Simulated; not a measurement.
Problem. MgSe (rock salt, Fm-3m) is relaxed with the unnamed program at the PBEsol level (PAW). What lattice parameters of the conventional cell result?

Solution. a = 5.450 Å.

Problem. Is it a metal or does it have a gap at this level?

Solution. A gap of 1.78 eV, indirect.

Measured, for comparison: a (Å) 5.460 [room temperature; as given in M J Lucero, T M Henderson, G E Scuseria, Journal of Physics Condensed Matter (2012), arXiv:1111.4515] against 5.450. The calculation is for a static lattice.

The PBEsol relaxation kept the symmetry of its start. The volume moved by -30 % from the start of the relaxation. Spin–orbit coupling is left out wherever it is not named.

Potentials: the later of the program's two PAW sets.
